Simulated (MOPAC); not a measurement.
Input for MOPAC: PM6 on CH3F (SMILES CF).

```
PM6 1SCF PRECISE CHARGE=0 THREADS=1
CH3F

C      0.14806497 1    -0.53988370 1     3.63728826 1
F      1.38260502 1    -0.16626270 1     3.09452882 1
H     -0.15384867 1     0.22191482 1     4.35657146 1
H     -0.57097306 1    -0.61300334 1     2.82247127 1
H      0.27067049 1    -1.50192841 1     4.13562151 1
```

Program output:

```
*******************************************************************************
 **                                                                           **
 **                              MOPAC v23.2.5                                **
 **                                                                           **
 *******************************************************************************
 ** MOPAC's Digital Object Identifier: https://doi.org/10.5281/zenodo.6511958 **
 **                                                                           **
 ** Please cite the open-source release paper for use of this MOPAC version:  **
 ** J. E. Moussa and J. J. P. Stewart (2026)                                  **
 ** MOPAC: An open-source semiempirical molecular orbital program             **
 ** J. Open Source Softw., 11(119), 8025, https://doi.org/10.21105/joss.08025 **
 *******************************************************************************

                              PM6 CALCULATION RESULTS

 *******************************************************************************
 *  PM6        - The PM6 Hamiltonian to be used
 *
 *
 *
 *                 CHARGE ON SYSTEM = 0
 *
 *
 *
 *  PRECISE    - TIGHTER CRITERIA TO BE USED
 *  1SCF       - DO 1 SCF AND THEN STOP
 *  THREADS=1  - MULTI-THREADING NOT USED
 *  T=         - A TIME OF 172800.0 SECONDS REQUESTED
 *  DUMP=N     - RESTART FILE WRITTEN EVERY 7200.0 SECONDS REQUESTED
 *******************************************************************************
PM6 1SCF PRECISE CHARGE=0 THREADS=1
 CH3F

   ATOM   CHEMICAL          X               Y               Z
  NUMBER   SYMBOL      (ANGSTROMS)     (ANGSTROMS)     (ANGSTROMS)

     1       C          0.14806497  *  -0.53988370  *   3.63728826  *
     2       F          1.38260502  *  -0.16626270  *   3.09452882  *
     3       H         -0.15384867  *   0.22191482  *   4.35657146  *
     4       H         -0.57097306  *  -0.61300334  *   2.82247127  *
     5       H          0.27067049  *  -1.50192841  *   4.13562151  *



          CARTESIAN COORDINATES

    NO.       ATOM           X           Y           Z

     1         C          0.1481     -0.5399      3.6373
     2         F          1.3826     -0.1663      3.0945
     3         H         -0.1538      0.2219      4.3566
     4         H         -0.5710     -0.6130      2.8225
     5         H          0.2707     -1.5019      4.1356

 General Reference for PM6:
 "Optimization of Parameters for Semiempirical Methods V: Modification of NDDO Approximations
 and Application to 70 Elements", J. J. P. Stewart, J. Mol. Mod., 13, 1173-1213 (2007)
 URL: https://link.springer.com/article/10.1007/s00894-007-0233-4

           Empirical Formula: C H3 F  =     5 atoms



      MOLECULAR POINT GROUP   :   C3v


      RHF CALCULATION, NO. OF DOUBLY OCCUPIED LEVELS = 7


 -------------------------------------------------------------------------------
 PM6 1SCF PRECISE CHARGE=0 THREADS=1
 CH3F



     1SCF WAS SPECIFIED, SO BFGS WAS NOT USED
     SCF FIELD WAS ACHIEVED


                              PM6 CALCULATION
                                                       MOPAC v23.2.5 Linux




          FINAL HEAT OF FORMATION =        -53.12262 KCAL/MOL =    -222.26502 KJ/MOL


          COSMO AREA              =         64.29 SQUARE ANGSTROMS
          COSMO VOLUME            =         45.45 CUBIC ANGSTROMS

          IONIZATION POTENTIAL    =         13.367552 EV
          HOMO LUMO ENERGIES (EV) =        -13.368  2.940
          NO. OF FILLED LEVELS    =          7
          MOLECULAR WEIGHT        =         34.0331         POINT GROUP:  C3v

          MOLECULAR DIMENSIONS (Angstroms)

            Atom       Atom       Distance
            H     5    F     2     2.02590
            H     4    H     3     1.79568
            H     4    F     2     1.33210


          SCF CALCULATIONS        =          1





   ATOM   CHEMICAL          X               Y               Z
  NUMBER   SYMBOL      (ANGSTROMS)     (ANGSTROMS)     (ANGSTROMS)

     1       C          0.14806497  *  -0.53988370  *   3.63728826  *
     2       F          1.38260502  *  -0.16626270  *   3.09452882  *
     3       H         -0.15384867  *   0.22191482  *   4.35657146  *
     4       H         -0.57097306  *  -0.61300334  *   2.82247127  *
     5       H          0.27067049  *  -1.50192841  *   4.13562151  *

                             CARTESIAN COORDINATES

   1    C        0.148064970    -0.539883700     3.637288260
   2    F        1.382605020    -0.166262700     3.094528820
   3    H       -0.153848670     0.221914820     4.356571460
   4    H       -0.570973060    -0.613003340     2.822471270
   5    H        0.270670490    -1.501928410     4.135621510


           Empirical Formula: C H3 F  =     5 atoms



      MOLECULAR POINT GROUP   :   C3v


                  EIGENVALUES
 -40.95486 -25.05776 -16.90423 -16.88896 -15.59015 -13.39398 -13.36755   2.94046
   5.23450   5.25791   5.72764


              NET ATOMIC CHARGES AND DIPOLE CONTRIBUTIONS

  ATOM NO.   TYPE          CHARGE      No. of ELECS.   s-Pop       p-Pop
    1          C          -0.255711        4.2557     1.11990     3.13581
    2          F          -0.172015        7.1720     1.97529     5.19673
    3          H           0.142472        0.8575     0.85753
    4          H           0.142818        0.8572     0.85718
    5          H           0.142436        0.8576     0.85756
 DIPOLE           X         Y         Z       TOTAL
 POINT-CHG.    -1.636    -0.496     0.723     1.856
 HYBRID         0.138     0.041    -0.057     0.155
 SUM           -1.498    -0.455     0.665     1.701


          ATOMIC ORBITAL ELECTRON POPULATIONS

     Atom    s        px        py        pz
    1  C   1.11990   0.90375   1.12945   1.10261
    2  F   1.97529   1.38242   1.93839   1.87592
    3  H   0.85753
    4  H   0.85718
    5  H   0.85756

 **********************
 *                    *
 * JOB ENDED NORMALLY *
 *                    *
 **********************




 == MOPAC DONE ==
```

The run finished.

Cost: about 0.010 core-seconds (a rough figure).
